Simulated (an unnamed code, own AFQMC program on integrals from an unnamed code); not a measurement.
# SiHO (doublet): AFQMC on the coupled-cluster ladder at distance Si1–O2 = 3.631 Å, cc-pVDZ

How near does AFQMC come to the top of the ladder for SiHO (doublet)?

Method: cc-pVDZ, frozen cores; program: unnamed code, Gaussian basis, and an in-house AFQMC program on its integrals; all values are calculated.

The runs, in order: PBE (unrestricted); r2SCAN (unrestricted); PBE0 (unrestricted); B3LYP (unrestricted); wB97M-V (unrestricted); B2PLYP (unrestricted); CCSD(T) on UHF; CCSDT(Q) on UHF; Phaseless AFQMC, CISD trial on UHF; Phaseless AFQMC, single-determinant trial on UHF; CCSD(T) on ROHF; CCSDT(Q) on ROHF; Phaseless AFQMC, CISD trial on ROHF; Phaseless AFQMC, single-determinant trial on ROHF.

2 further runs of the same task are left out: 2 that didn't finish.

## 1. The system

The geometry derives from a PBE0/def2-TZVP stationary point (not a proven minimum). One bond is set to the value named and the two fragments are kept rigid.

3 atoms, charge 0, spin multiplicity 2.

Atoms are counted from 1 here; the program's logs count them from 0.

Bond lengths: O2–H3 0.962 Å.

## 2. PBE (unrestricted)

File in.yaml:

```yaml
crystal:
  periodic: [false, false, false]
  atoms:
    - {symbol: Si, position_ang: [0.000000, -0.077826, 2.588795]}
    - {symbol: O, position_ang: [0.000000, -0.363327, -1.030963]}
    - {symbol: H, position_ang: [0.000000, 0.441153, -1.557831]}
basis:
  gaussian: {orbitals: cc-pVDZ}
magnetization: {spin_polarized: true, initial_magnetization: 1}
hamiltonian: {xc: {name: PBE}}
output: {orbitals: {seedname: orbitals}}
```

Run with:

```console
> dft run in.yaml --threads 1 --pin off --events-out ev --progress --plain --max-ram 1382MiB
```

The log of the run:

```text
Functional definition: PBE
  name "PBE"
  cite "Perdew, Burke & Ernzerhof, Phys. Rev. Lett. 77, 3865 (1996) doi:10.1103/PhysRevLett.77.3865"
  parent pbe
  parameter kappa = 0.804
  parameter beta = 0.06672455060314922
  exchange = pbe_x(kappa = kappa, mu = beta*pi^2/3)
  correlation = pbe_c(beta = beta)
431 factors; their error is unknown
mean field evaluation 1: about -9916.0528 eV, gradient 4.9e1 eV
mean field evaluation 2: about -9608.0484 eV, gradient 1.1e2 eV
mean field evaluation 4: about -9818.4068 eV, gradient 7.4e1 eV
mean field evaluation 8: about -9923.2049 eV, gradient 2.7e1 eV
mean field evaluation 16: about -9928.9493 eV, gradient 8.2e-3 eV
mean field evaluation 32: about -9817.9862 eV, gradient 7.4e1 eV
mean field evaluation 64: about -9928.7794 eV, gradient 1.1e-2 eV
mean field evaluation 96: about -9928.9387 eV, gradient 1.0e0 eV
mean field evaluation 128: about -9928.8258 eV, gradient 1.7e-1 eV
mean field evaluation 160: about -9928.1243 eV, gradient 7.3e0 eV
mean field evaluation 192: about -9928.7251 eV, gradient 4.1e0 eV
mean field evaluation 224: about -9926.6557 eV, gradient 6.3e0 eV
mean field -9928.94928011 eV, -364.8821559606 hartree, gradient 2.9e-6 eV, S^2 1.432654; 16 other end points of the search recorded, 0 dependent functions left out
reference -9928.94930852 eV, -364.8821570044 hartree; 12, 11 occupied and 25, 26 virtual orbitals, 431 factors
Total energy: -9928.94930852 eV, -364.8821570044 hartree
```

Wall time 8 s (1 thread of Arm Neoverse V2, shared host).

From the report: ⟨S²⟩ of the determinant 1.433 (pure doublet: 0.75). The determinant is far from a pure spin state, so its energy mixes those of several spin states (harmless only where they are near-degenerate, as at dissociation).

## 3. r2SCAN (unrestricted)

Changes to in.yaml since step 2:

```diff
@@ -9,3 +9,2 @@
 magnetization: {spin_polarized: true, initial_magnetization: 1}
-hamiltonian: {xc: {name: PBE}}
-output: {orbitals: {seedname: orbitals}}
+hamiltonian: {xc: {name: r2SCAN}}
```

Same command.

The log of the run (excerpt; [...] marks lines left out):

```text
Functional definition: r2SCAN
  name "r2SCAN"
  cite "Furness, Kaplan, Ning, Perdew & Sun, J. Phys. Chem. Lett. 11, 8208 (2020) doi:10.1021/acs.jpclett.0c02405"
  cite "Furness, Kaplan, Ning, Perdew & Sun, J. Phys. Chem. Lett. 11, 9248 (2020) doi:10.1021/acs.jpclett.0c03077"
  parent r2scan
[...]
431 factors; their error is unknown
[...]
mean field -9933.32430852 eV, -365.0429352891 hartree, gradient 4.2e-6 eV, S^2 1.607986; 21 other end points of the search recorded, 0 dependent functions left out
reference -9933.32431786 eV, -365.0429356323 hartree; 12, 11 occupied and 25, 26 virtual orbitals, 431 factors
Total energy: -9933.32431786 eV, -365.0429356323 hartree
```

It took 38 s on 1 thread of Arm Neoverse V2, shared host.

From the report: ⟨S²⟩ of the determinant 1.608 (pure doublet: 0.75). The determinant is far from a pure spin state, so its energy mixes those of several spin states (harmless only where they are near-degenerate, as at dissociation).

## 4. PBE0 (unrestricted)

Changes to in.yaml since step 3:

```diff
@@ -9,2 +9,3 @@
 magnetization: {spin_polarized: true, initial_magnetization: 1}
-hamiltonian: {xc: {name: r2SCAN}}
+hamiltonian: {xc: {name: PBE0}}
+output: {orbitals: {seedname: orbitals}}
```

Launched as before.

The log of the run (excerpt; [...] marks lines left out):

```text
Functional definition: PBE0
  name "PBE0"
  cite "Adamo & Barone, J. Chem. Phys. 110, 6158 (1999) doi:10.1063/1.478522"
  cite "Perdew, Burke & Ernzerhof, Phys. Rev. Lett. 77, 3865 (1996) doi:10.1103/PhysRevLett.77.3865"
  parent pbe
[...]
362 factors; integrals over basis functions are off by at most 5.5e-4 eV
[...]
mean field -9929.59759213 eV, -364.9059809879 hartree, gradient 7.5e-6 eV, S^2 1.657882; 14 other end points of the search recorded, 0 dependent functions left out
reference -9929.59761352 eV, -364.9059817738 hartree; 12, 11 occupied and 25, 26 virtual orbitals, 362 factors
Total energy: -9929.59761352 eV, -364.9059817738 hartree
```

Wall time 13 s (1 thread of Arm Neoverse V2, shared host).

From the report: ⟨S²⟩ of the determinant 1.658 (pure doublet: 0.75). The determinant is far from a pure spin state, so its energy mixes those of several spin states (harmless only where they are near-degenerate, as at dissociation).

## 5. B3LYP (unrestricted)

Changes to in.yaml since step 4:

```diff
@@ -9,3 +9,2 @@
 magnetization: {spin_polarized: true, initial_magnetization: 1}
-hamiltonian: {xc: {name: PBE0}}
-output: {orbitals: {seedname: orbitals}}
+hamiltonian: {xc: {name: B3LYP}}
```

The command is unchanged.

The log of the run (excerpt; [...] marks lines left out):

```text
Functional definition: B3LYP
  name "B3LYP"
  cite "Stephens, Devlin, Chabalowski & Frisch, J. Phys. Chem. 98, 11623 (1994) doi:10.1021/j100096a001"
  cite "Becke, Phys. Rev. A 38, 3098 (1988) doi:10.1103/PhysRevA.38.3098"
  cite "Lee, Yang & Parr, Phys. Rev. B 37, 785 (1988) doi:10.1103/PhysRevB.37.785"
  cite "Vosko, Wilk & Nusair, Can. J. Phys. 58, 1200 (1980) doi:10.1139/p80-159"
[...]
362 factors; integrals over basis functions are off by at most 5.5e-4 eV
[...]
mean field -9935.66191621 eV, -365.1288407870 hartree, gradient 7.9e-6 eV, S^2 1.597902; 16 other end points of the search recorded, 0 dependent functions left out
reference -9935.66209658 eV, -365.1288474157 hartree; 12, 11 occupied and 25, 26 virtual orbitals, 362 factors
Total energy: -9935.66209658 eV, -365.1288474157 hartree
```

It took 10 s on 1 thread of Arm Neoverse V2, shared host.

From the report: ⟨S²⟩ of the determinant 1.598 (pure doublet: 0.75). The determinant is far from a pure spin state, so its energy mixes those of several spin states (harmless only where they are near-degenerate, as at dissociation).

## 6. wB97M-V (unrestricted)

Changes to in.yaml since step 5:

```diff
@@ -9,2 +9,3 @@
 magnetization: {spin_polarized: true, initial_magnetization: 1}
-hamiltonian: {xc: {name: B3LYP}}
+hamiltonian: {xc: {name: wB97M-V}}
+output: {orbitals: {seedname: orbitals}}
```

Launched as before.

The log of the run (excerpt; [...] marks lines left out):

```text
Functional definition: wB97M-V
  name "wB97M-V"
  cite "Mardirossian & Head-Gordon, J. Chem. Phys. 144, 214110 (2016) doi:10.1063/1.4952647"
  cite "Becke, J. Chem. Phys. 107, 8554 (1997) doi:10.1063/1.475007"
  cite "Vydrov & Van Voorhis, J. Chem. Phys. 133, 244103 (2010) doi:10.1063/1.3521275"
  # Of w^i u^j: cxij and so on, Table III.
[...]
  gx(w, u) = 1 - cx + cx01*u + cx10*w
  gss(w, u) = css00 + css04*u^4 + css10*w + css20*w^2 + css43*w^4*u^3
  gos(w, u) = cos00 + cos10*w + (cos20 + cos21*u)*w^2 + (cos60 + cos61*u)*w^6
[...]
      + integral(e_c_pw_mod_opposite_spin*gos(b97_w_opposite, b97_u_opposite)) + vv10(b, c)
362 factors; integrals over basis functions are off by at most 5.5e-4 eV
108 factors; integrals over basis functions are off by at most 1.8e-5 eV
[...]
mean field -9933.81235897 eV, -365.0608708123 hartree, gradient 8.2e-6 eV, S^2 1.747857; 11 other end points of the search recorded, 0 dependent functions left out
reference -9933.81238776 eV, -365.0608718701 hartree; 12, 11 occupied and 25, 26 virtual orbitals, 362 factors
Total energy: -9933.81238776 eV, -365.0608718701 hartree
```

Wall time 47 s (1 thread of Arm Neoverse V2, shared host).

From the report: ⟨S²⟩ of the determinant 1.748 (pure doublet: 0.75). The determinant is far from a pure spin state, so its energy mixes those of several spin states (harmless only where they are near-degenerate, as at dissociation).

## 7. B2PLYP (unrestricted)

Changes to in.yaml since step 6:

```diff
@@ -9,3 +9,3 @@
 magnetization: {spin_polarized: true, initial_magnetization: 1}
-hamiltonian: {xc: {name: wB97M-V}}
-output: {orbitals: {seedname: orbitals}}
+hamiltonian: {xc: {name: B2PLYP}}
+correlation: {electrons: outside_noble_gas}
```

The command is unchanged.

The log of the run (excerpt; [...] marks lines left out):

```text
Functional definition: B2PLYP
  name "B2PLYP"
  cite "Grimme, J. Chem. Phys. 124, 034108 (2006) doi:10.1063/1.2148954"
  cite "Becke, Phys. Rev. A 38, 3098 (1988) doi:10.1103/PhysRevA.38.3098"
  cite "Lee, Yang & Parr, Phys. Rev. B 37, 785 (1988) doi:10.1103/PhysRevB.37.785"
[...]
362 factors; integrals over basis functions are off by at most 5.5e-4 eV
[...]
mean field -9928.30772057 eV, -364.8585790823 hartree, gradient 2.0e-8 eV, S^2 1.756030; 14 other end points of the search recorded, 0 dependent functions left out
6 core orbitals not correlated: weight in the atoms' cores, before any rotation towards them, 1.000 or more for the frozen orbitals, at most 0.000 for the correlated occupied ones
reference -9928.30783321 eV, -364.8585832218 hartree; 6, 5 occupied and 25, 26 virtual orbitals, 362 factors
second order -6.40567826 eV of doubles, -0.00000000 eV of singles
Total energy: -9930.03736634 eV, -364.9221423920 hartree
```

It took 12 s on 1 thread of Arm Neoverse V2, shared host.

From the report: ⟨S²⟩ of the determinant 1.756 (pure doublet: 0.75). The determinant is far from a pure spin state, so its energy mixes those of several spin states (harmless only where they are near-degenerate, as at dissociation).

## 8. CCSD(T) on UHF

Changes to in.yaml since step 7:

```diff
@@ -9,3 +9,2 @@
 magnetization: {spin_polarized: true, initial_magnetization: 1}
-hamiltonian: {xc: {name: B2PLYP}}
-correlation: {electrons: outside_noble_gas}
+correlation: {method: ccsd_t, electrons: outside_noble_gas, hamiltonian_folder: ham}
```

Same command.

The log of the run (excerpt; [...] marks lines left out):

```text
Functional definition: HF
  name "HF"
  cite "Fock, Z. Phys. 61, 126 (1930) doi:10.1007/BF01340294"
  parent pbe
[...]
362 factors; integrals over basis functions are off by at most 5.5e-4 eV
[...]
mean field -9911.69072154 eV, -364.2479156314 hartree, gradient 4.2e-6 eV, S^2 1.765488; 43 other end points of the search recorded, 0 dependent functions left out
determinant -9911.69072154 eV, -364.2479156314 hartree, with singles and doubles -9917.89372326 eV, -364.4758717398 hartree
determinant -9911.64502674 eV, -364.2462363783 hartree, with singles and doubles -9917.84783106 eV, -364.4741852327 hartree
determinant -9911.58861887 eV, -364.2441634275 hartree, with singles and doubles -9917.81018764 eV, -364.4728018627 hartree
determinant -9911.55974835 eV, -364.2431024554 hartree, with singles and doubles -9917.77863970 eV, -364.4716424973 hartree
[...]
determinant -9911.19059089 eV, -364.2295361690 hartree, with singles and doubles -9917.39846455 eV, -364.4576713181 hartree
determinant -9911.18045064 eV, -364.2291635216 hartree, with singles and doubles -9917.39051508 eV, -364.4573791806 hartree
determinant -9911.17922164 eV, -364.2291183568 hartree, with singles and doubles -9917.38997164 eV, -364.4573592095 hartree
determinant -9911.17189916 eV, -364.2288492605 hartree, with singles and doubles -9917.37996648 eV, -364.4569915265 hartree
6 core orbitals not correlated: weight in the atoms' cores, before any rotation towards them, 1.000 or more for the frozen orbitals, at most 0.000 for the correlated occupied ones
reference -9911.69072154 eV, -364.2479156314 hartree; 6, 5 occupied and 25, 26 virtual orbitals, 362 factors
second order -5.29025668 eV of doubles, -0.00000000 eV of singles
cycle   1  -6.20345659 eV  change   -2.8e-6 eV  update   4.4e-6
perturbative correction -0.07669988 eV, -0.0028186686 hartree
Total energy: -9917.97087801 eV, -364.4787071249 hartree
```

Run time: 19 s. Hardware: 1 thread of Arm Neoverse V2, shared host.

From the report: ⟨S²⟩ of the determinant 1.765 (pure doublet: 0.75); correlation -6.2802 eV; T1 0.009; largest double amplitude 0.10. The determinant is far from a pure spin state, so its energy mixes those of several spin states (harmless only where they are near-degenerate, as at dissociation).

This run also writes the integrals to the folder ham.

## 9. CCSDT(Q) on UHF

Changes to in.yaml since step 8:

```diff
@@ -9,2 +9,2 @@
 magnetization: {spin_polarized: true, initial_magnetization: 1}
-correlation: {method: ccsd_t, electrons: outside_noble_gas, hamiltonian_folder: ham}
+correlation: {method: ccsdt_q, electrons: outside_noble_gas}
```

Launched as before.

The log of the run (excerpt; [...] marks lines left out):

```text
Functional definition: HF
  name "HF"
  cite "Fock, Z. Phys. 61, 126 (1930) doi:10.1007/BF01340294"
  parent pbe
[...]
611 factors; integrals over basis functions are off by at most 1.6e-7 eV
[...]
mean field -9911.69074295 eV, -364.2479164180 hartree, gradient 4.3e-6 eV, S^2 1.765488; 43 other end points of the search recorded, 0 dependent functions left out
determinant -9911.69074295 eV, -364.2479164180 hartree, with singles and doubles -9917.89375594 eV, -364.4758729410 hartree
determinant -9911.64505964 eV, -364.2462375875 hartree, with singles and doubles -9917.84787354 eV, -364.4741867939 hartree
determinant -9911.58863899 eV, -364.2441641667 hartree, with singles and doubles -9917.81021908 eV, -364.4728030180 hartree
determinant -9911.55977420 eV, -364.2431034054 hartree, with singles and doubles -9917.77867714 eV, -364.4716438732 hartree
[...]
determinant -9911.18047338 eV, -364.2291643574 hartree, with singles and doubles -9917.39054956 eV, -364.4573804476 hartree
determinant -9911.17924799 eV, -364.2291193251 hartree, with singles and doubles -9917.39000489 eV, -364.4573604314 hartree
determinant -9911.17192577 eV, -364.2288502384 hartree, with singles and doubles -9917.37997906 eV, -364.4569919887 hartree
6 core orbitals not correlated: weight in the atoms' cores, before any rotation towards them, 1.000 or more for the frozen orbitals, at most 0.000 for the correlated occupied ones
reference -9911.69074295 eV, -364.2479164180 hartree; 6, 5 occupied and 25, 26 virtual orbitals, 611 factors
second order -5.29028073 eV of doubles, -0.00000000 eV of singles
cycle   1  -5.93279774 eV  change   -6.4e-1 eV  update   6.6e-2
[...]
cycle  95  -6.30018740 eV  change    2.4e-7 eV  update   9.6e-7
perturbative correction -0.01007337 eV, -0.0003701894 hartree
Total energy: -9918.00100371 eV, -364.4798142239 hartree
```

It took 48 s on 1 thread of Arm Neoverse V2, shared host; peak memory 0.25 GiB.

From the report: ⟨S²⟩ of the determinant 1.765 (pure doublet: 0.75); correlation -6.3103 eV; T1 0.012; largest double amplitude 0.12. The determinant is far from a pure spin state, so its energy mixes those of several spin states (harmless only where they are near-degenerate, as at dissociation).

## 10. Phaseless AFQMC, CISD trial on UHF

It reads the integrals that the CCSD(T) run on this determinant wrote.

Run with:

```console
> afqmc ham --method phaseless --trial cisd --walkers 60 --populations 1 --least-time 40 --time-step 0.005 --steps-per-block 50 --equilibration-blocks 40 --max-blocks 300 --target-error 0.0008 --factor-cut 1e-05 --start spin_pure --seed 6484 --release-times 0.24,0.51,0.99,1.62,2.4 --release-step 0.03 --release-every 4 --taylor-order 6
```

The log of the run:

```text
orbitals 31  electrons 6 5  factors 194 of 362
reference energy -364.24791563 Eh
CCSD correlation -0.22797295 Eh in 26 cycles, weight of the determinant in the CISD state 0.9004
energy of the start -364.472959 Eh
 block  time / (1/Eh)  mean weight  energy / Eh
     1     0.250  0.9996  -364.472181
     2     0.500  1.0020  -364.475445
     3     0.750  0.9987  -364.475359
     4     1.000  0.9997  -364.474022
     5     1.250  1.0002  -364.474722
     6     1.500  0.9991  -364.474853
     7     1.750  1.0015  -364.475277
     8     2.000  0.9996  -364.476258
     9     2.250  1.0013  -364.478329
    10     2.500  0.9986  -364.477487
    11     2.750  1.0006  -364.474618
    16     4.000  1.0022  -364.482983
    21     5.250  0.9991  -364.479136
    26     6.500  0.9995  -364.477428
    31     7.750  0.9967  -364.484030
    36     9.000  1.0004  -364.476477
    41    10.250  0.9986  -364.475660
    46    11.500  1.0014  -364.476012
    51    12.750  0.9991  -364.502610
    56    14.000  1.0027  -364.479191
    61    15.250  0.9993  -364.476465
    66    16.500  0.9989  -364.478641
    71    17.750  1.0001  -364.474616
    76    19.000  0.9979  -364.476505
    81    20.250  0.9975  -364.482616
    86    21.500  0.9971  -364.478211
    91    22.750  0.9996  -364.478131
    96    24.000  1.0008  -364.478488
   101    25.250  1.0018  -364.483405
   106    26.500  1.0011  -364.482688
   111    27.750  1.0018  -364.487268
   116    29.000  1.0009  -364.476661
   121    30.250  0.9985  -364.478433
   126    31.500  1.0006  -364.484680
   131    32.750  1.0006  -364.478218
   136    34.000  0.9987  -364.471583
   141    35.250  0.9971  -364.474288
   146    36.500  1.0034  -364.482605
   151    37.750  1.0025  -364.478494
   156    39.000  0.9985  -364.476190
   161    40.250  1.0056  -364.481810
   166    41.500  1.0030  -364.483965
   171    42.750  0.9990  -364.477566
   176    44.000  1.0014  -364.482508
   181    45.250  1.0004  -364.478903
   186    46.500  1.0020  -364.470681
   191    47.750  0.9990  -364.479971
   196    49.000  0.9996  -364.477214
blocks merged  error / Eh  count
     1  0.000388  160
     2  0.000464  80
     4  0.000518  40
     8  0.000464  20
    16  0.000513  10
released: time / (1/Eh)  energy / Eh  error  mean overlap
  0.24  -364.478808  0.000522  0.9998
  0.51  -364.478933  0.000589  1.0188
  0.99  -364.479822  0.000526  0.9802
  1.62  -364.480037  0.000915  0.9927
  2.40  -364.479958  0.001107  1.0086
energy -364.478800 +/- 0.000518 Eh
```

Energy -9917.9734 ± 0.0141 eV. Caveats: constraint bias not in the error.

## 11. Phaseless AFQMC, single-determinant trial on UHF

It reads the integrals that the CCSD(T) run on this determinant wrote.

Run with:

```console
> afqmc ham --method phaseless --trial hf --walkers 120 --populations 1 --least-time 40 --time-step 0.005 --steps-per-block 20 --equilibration-blocks 160 --max-blocks 600 --target-error 0.0024000000000000002 --factor-cut 1e-05 --start spin_pure --seed 4309 --taylor-order 6
```

The log of the run:

```text
orbitals 31  electrons 6 5  factors 194 of 362
reference energy -364.24791563 Eh
CCSD correlation -0.22797295 Eh in 26 cycles, weight of the determinant in the CISD state 0.9004
energy of the start -364.248365 Eh
 block  time / (1/Eh)  mean weight  energy / Eh
     1     0.100  1.0014  -364.305774
     2     0.200  1.0031  -364.342896
     3     0.300  1.0021  -364.368137
     4     0.400  1.0029  -364.401120
     5     0.500  1.0013  -364.420409
     6     0.600  1.0016  -364.420058
     7     0.700  1.0005  -364.427620
     8     0.800  0.9989  -364.446065
     9     0.900  1.0024  -364.452689
    10     1.000  0.9965  -364.444746
    15     1.500  0.9980  -364.457109
    29     2.900  0.9982  -364.471929
    43     4.300  1.0005  -364.481728
    57     5.700  0.9986  -364.473802
    71     7.100  0.9999  -364.466783
    85     8.500  0.9993  -364.452308
    99     9.900  0.9999  -364.488885
   113    11.300  0.9991  -364.500409
   127    12.700  0.9995  -364.461752
   141    14.100  0.9998  -364.454021
   155    15.500  1.0013  -364.465582
   169    16.900  1.0009  -364.469162
   183    18.300  1.0017  -364.488686
   197    19.700  1.0027  -364.490082
   211    21.100  0.9976  -364.490480
   225    22.500  0.9974  -364.490957
   239    23.900  1.0000  -364.464537
   253    25.300  1.0001  -364.512965
   267    26.700  0.9998  -364.471059
   281    28.100  1.0000  -364.454393
   295    29.500  0.9996  -364.492353
   309    30.900  1.0005  -364.495310
   323    32.300  1.0009  -364.469612
   337    33.700  0.9987  -364.469823
   351    35.100  1.0014  -364.480523
   365    36.500  1.0005  -364.498266
   379    37.900  1.0031  -364.468575
   393    39.300  1.0003  -364.484169
   407    40.700  0.9996  -364.462412
   421    42.100  0.9984  -364.474114
   435    43.500  0.9952  -364.460483
   449    44.900  1.0003  -364.485156
   463    46.300  0.9975  -364.468581
   477    47.700  0.9990  -364.441502
   491    49.100  0.9993  -364.477261
   505    50.500  0.9998  -364.465763
   519    51.900  0.9994  -364.458670
   533    53.300  0.9980  -364.448344
   547    54.700  1.0015  -364.490186
blocks merged  error / Eh  count
     1  0.000910  400
     2  0.001171  200
     4  0.001478  100
     8  0.001900  50
    16  0.002155  25
    32  0.002733  12
energy -364.476127 +/- 0.002155 Eh
```

Energy -9917.9007 ± 0.0586 eV. Caveats: constraint bias not in the error. The error still grows with block length (0.0517 to 0.0744 eV), so the bar may be too small.

(Continued in part 2 of 2.)
